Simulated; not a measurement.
# Property card for Ga$_{2}$Se$_{3}$

Ga2Se3:
```cif
data_Ga4Se6
_chemical_formula_sum 'Ga4 Se6'
_space_group_name_H-M_alt 'P 1'
_space_group_IT_number 1
_cell_length_a 6.70713
_cell_length_b 6.70713
_cell_length_c 6.63711
_cell_angle_alpha 80.782
_cell_angle_beta 99.218
_cell_angle_gamma 59.442
loop_
_space_group_symop_operation_xyz
  'x, y, z'
loop_
_atom_site_label
_atom_site_type_symbol
_atom_site_fract_x
_atom_site_fract_y
_atom_site_fract_z
_atom_site_occupancy
Ga1 Ga 0.27887 0.21834 0.50498 1
Ga2 Ga 0.78166 0.72113 0.00498 1
Ga3 Ga 0.58579 0.58569 0.50119 1
Ga4 Ga 0.41431 0.41421 0.00119 1
Se1 Se 0.74902 0.40675 0.88922 1
Se2 Se 0.59325 0.25098 0.38922 1
Se3 Se 0.21100 0.95378 0.35822 1
Se4 Se 0.04622 0.78900 0.85822 1
Se5 Se 0.90303 0.62268 0.39398 1
Se6 Se 0.37732 0.09697 0.89398 1
```

Space group Cc (No. 9); conventional cell a = 6.6505 Å, b = 11.6496 Å, c = 6.6371 Å, α = γ = 90.00°, β = 108.85°.

Method: the unnamed program at the PBEsol level (PAW). Geometry: relaxed at this level of theory. Other levels are named where they apply.

### Cell and energy

```
Quantity                                                       Value
-----------------------------------------------------  -------------
Volume per atom                                             24.33 Å³
Density                                                   5.14 g/cm³
Formation energy from the elements (no fitted shifts)  -0.56 eV/atom
```

### Electronic structure

```
Item                                                           Value
----------------------------  --------------------------------------
Band gap                                            1.08 eV (direct)
Valence-band maximum                                            at Γ
Conduction-band minimum                                         at Γ
Electron effective mass       0.11, 0.14, 0.14 mₑ (principal values)
Hole effective mass            0.11, 0.95, 2.2 mₑ (principal values)
Gap with spin–orbit coupling                                 1.03 eV
```

### Mechanics

```
Property                               Value
----------------------------------  --------
Bulk modulus (Birch–Murnaghan fit)  33.1 GPa
Pressure derivative B′                   6.1
```

### Phonons

```
Item                                                                 Value
--------------------------------------------------  ----------------------
Highest zone-centre frequency (without LO–TO term)                278 cm⁻¹
Zone-centre stability                               no imaginary mode at Γ
```

Measured values beside these (the calculation is for a static lattice, so differences also hold thermal and zero-point effects unless the basis says static lattice):

| quantity | measured | PBEsol | basis and source |
|---|---|---|---|
| gap (eV) | 2.05 | 1.08 (1.03 with spin–orbit coupling) | compiled measured gap; kind and temperature not stated; temperature not stated; as given in Manish Kothakonda, Aaron D. Kaplan, Eric B. Isaacs et al., ACS Materials Au (2022), arXiv:2208.02841 |

The workflow started from a Materials Project entry (that database holds measured and hypothetical structures alike); the Crystallography Open Database files this formula in space group No. 9, but the cells were not matched. Whether it is the stable phase at ambient conditions was not checked. The cell was relaxed with PBEsol under the symmetry of its start. The references are the lowest solids computed at this level, not always the standard phases. Scalar-relativistic: spin–orbit coupling is off unless named, which matters more the heavier the elements.

Potentials: the later of the program's two PAW sets.
